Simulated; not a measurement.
Results of HSE06 (PAW) for anti-La2O3-type Mg3Sb2.

Numerical settings: plane-wave cutoff 460 eV, 6×6×4 k mesh (along the axes of the cell as run), Fermi–Dirac smearing 0.01 eV, scalar-relativistic PAW data made under PBE.

Computed at the level's own relaxed cell.

Question: Estimate the equilibrium lattice constant a, c axis length, band gap and smallest direct gap on the k points sampled that the calculation returns.

Answer: 
- equilibrium lattice constant a: 4.568 Å
- c axis length: 7.210 Å
- band gap: 0.58 eV
- smallest direct gap on the k points sampled: 1.76 eV

Measured, for comparison: lattice constant a 4.562 Å, lattice parameter c 7.229 Å (299 K, no zero-point or thermal correction; as tabulated in arXiv:1807.00599). Computed (rounded) less measured: lattice constant a +0.1 %, lattice parameter c -0.3 %.

Spin–orbit coupling is not included; with these elements it can move the gap by several tenths of an eV or more.

Computing time: about 60 core-minutes (a rough figure).

The program is a quantum-chemistry and plane-wave code.
